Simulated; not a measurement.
**H2O+ (doublet): inputs that go wrong at distance O1–H2 = 3.484 Å**

3 inputs are run for H2O+ (doublet) as typed; the log has to tell whether the result can be used and what must change.

Method: the settings change from run to run; program: unnamed code, Gaussian basis.

20 further runs of the same task are left out: 16 that didn't finish, 4 set aside as unsound or not needed.

## Step 1: The system

The geometry derives from a PBE0/def2-TZVP stationary point (not a proven minimum). One bond is set to the value named and the two fragments are kept rigid.

3 atoms, charge 1, spin multiplicity 2.

Atoms are counted from 1 here; the program's logs count them from 0.

Bond lengths: O1–H3 1.004 Å.

## Step 2: Attempt 1

File in.yaml:

```yaml
crystal:
  periodic: [false, false, false]
  atoms:
    - {symbol: O, position_ang: [0.000000, -0.144422, 0.113513]}
    - {symbol: H, position_ang: [0.000000, 1.859510, -2.736489]}
    - {symbol: H, position_ang: [0.000000, 0.432949, 0.934653]}
basis:
  gaussian: {orbitals: "6-31G*"}
total_charge: 1
magnetization: {spin_polarized: false, initial_magnetization: 1}
correlation: {method: sc_nevpt2, electrons: outside_noble_gas, active_space: {window: {electrons: 3, orbitals: 3}, states: [{multiplicity: 2, weights: []}]}}
scf: {lower_state_search: off}
```

Command:

```
> dft run in.yaml --threads 1 --pin off --events-out ev --progress --plain --max-ram 2393MiB
```

The log of the run:

```text
Error: set 0 has no weights, but each of its states needs one positive weight
```

Wall time 0.03 s (1 thread of AMD EPYC 9B45, shared host).

What is wrong: The run was refused. The list of states asked for (weights, spin or count) can't be met. Fix: mend what the message names.

## Step 3: Attempt 2

File in.yaml:

```yaml
crystal:
  periodic: [false, false, false]
  atoms:
    - {symbol: O, position_ang: [0.000000, -0.144422, 0.113513]}
    - {symbol: H, position_ang: [0.000000, 1.859510, -2.736489]}
    - {symbol: H, position_ang: [0.000000, 0.432949, 0.934653]}
basis:
  gaussian: {orbitals: "6-31++G**"}
total_charge: 1
magnetization: {spin_polarized: false, initial_magnetization: 1}
correlation: {method: sc_nevpt2, electrons: all, active_space: {window: {electrons: 3, orbitals: 3}, states: [{multiplicity: 2, irrep: 12, weights: [1]}]}}
```

The command is unchanged.

The log of the run:

```text
Functional definition: HF
  name "HF"
  cite "Fock, Z. Phys. 61, 126 (1930) doi:10.1007/BF01340294"
  parent pbe
  exchange = exact_x
  correlation = 0
the irreps are read with x along [0.000, 1.000, 0.000], y along [0.000, 0.000, 1.000] and z along [1.000, 0.000, 0.000] of the geometry given
452 factors; integrals over basis functions are off by at most 2.3e-7 eV
mean field evaluation 1: about -2047.2936 eV, gradient 4.8e1 eV
mean field evaluation 2: about -2047.2982 eV, gradient 4.8e1 eV
mean field evaluation 4: about -2050.8899 eV, gradient 1.9e1 eV
mean field evaluation 8: about -2049.1790 eV, gradient 2.0e1 eV
mean field evaluation 16: about -2051.7102 eV, gradient 7.0e-2 eV
mean field evaluation 32: about -2051.5560 eV, gradient 9.8e-4 eV
mean field evaluation 64: about -2050.0104 eV, gradient 8.0e-1 eV
mean field evaluation 96: about -2051.5560 eV, gradient 9.9e-4 eV
mean field evaluation 128: about -2051.5560 eV, gradient 4.3e-3 eV
mean field -2051.71025348 eV, -75.3989611161 hartree, gradient 1.4e-6 eV, S^2 0.750000; 12 other end points of the search recorded, 0 dependent functions left out
reference -2051.71025348 eV, -75.3989611161 hartree; 5, 4 occupied and 26, 27 virtual orbitals, 452 factors
Error: the irrep 12 is not accepted for these orbitals, which take A', A'', or 1 to 2
```

Run time: 0.21 s. Hardware: 1 thread of AMD EPYC 9B45, shared host.

Diagnosis: The run stopped with an error. The symmetry label isn't in the molecule's group. Cure: name an irrep that the log lists.

## Step 4: Attempt 3

File in.yaml:

```yaml
crystal:
  periodic: [false, false, false]
  atoms:
    - {symbol: O, position_ang: [0.050000, 1.909510, -2.436489]}
    - {symbol: H, position_ang: [0.000000, 1.859510, -2.736489]}
    - {symbol: H, position_ang: [0.000000, 0.432949, 0.934653]}
basis:
  gaussian: {orbitals: cc-pVDZ}
total_charge: 1
magnetization: {spin_polarized: false, initial_magnetization: 1}
correlation: {method: sc_nevpt2, electrons: outside_noble_gas, active_space: {window: {electrons: 5, orbitals: 6}}}
output: {forces: true}
```

Same command.

The log of the run (excerpt; [...] marks lines left out):

```text
Functional definition: HF
  name "HF"
  cite "Fock, Z. Phys. 61, 126 (1930) doi:10.1007/BF01340294"
  parent pbe
[...]
212 factors; integrals over basis functions are off by at most 2.2e-4 eV
[...]
a density is far from that of the atoms, so the factors are made again for it
224 factors; integrals over basis functions are off by at most 2.2e-4 eV
[...]
mean field -1954.75202790 eV, -71.8358120466 hartree, gradient 1.7e-6 eV, S^2 0.750000; 5 other end points of the search recorded, 0 dependent functions left out
reference -1954.75202790 eV, -71.8358120466 hartree; 5, 4 occupied and 19, 20 virtual orbitals, 224 factors
state -1956.07467379 eV, -71.8844183867 hartree
state -1956.07467379 eV, -71.8844183867 hartree; corrected -1958.31758247 eV, -71.9668437603 hartree
[...]
Total energy: -1958.31758247 eV, -71.9668437603 hartree
Atom 0 at     0.050000     1.909510    -2.436489 Å, force   123.944005   123.718438   744.244510 eV/Å
Atom 1 at     0.000000     1.859510    -2.736489 Å, force  -123.951911  -123.800582  -744.100900 eV/Å
Atom 2 at     0.000000     0.432949     0.934653 Å, force     0.007906     0.082144    -0.143610 eV/Å
Dipole moment:    -0.082177    -1.353289     2.778044 e Å
```

It took 0.72 s on 1 thread of AMD EPYC 9B45, shared host.

Diagnosis: The run converged, which proves nothing about the input. One atom lies on top of another. The shortest distance is 0.31 Å, against 1.00 Å in the geometry of step 1. Its energy belongs to another geometry. Fix: restore its position.

## Step 5: How the runs ended

```
attempt                  level                ended                                                               cause    time
      1     NEVPT2(3,3)/6-31G*              refused  the list of states asked for (weights, spin or count) can't be met  0.03 s
      2  NEVPT2(3,3)/6-31++G**  stopped by an error                    the symmetry label isn't in the molecule's group  0.21 s
      3    NEVPT2(5,6)/cc-pVDZ            converged                                     one atom lies on top of another  0.72 s
```

1 refused, 1 stopped by an error, 1 converged. The input that converges on a wrong geometry or spin is the dangerous one: no error points at it, so geometry and ⟨S²⟩ have to be checked.
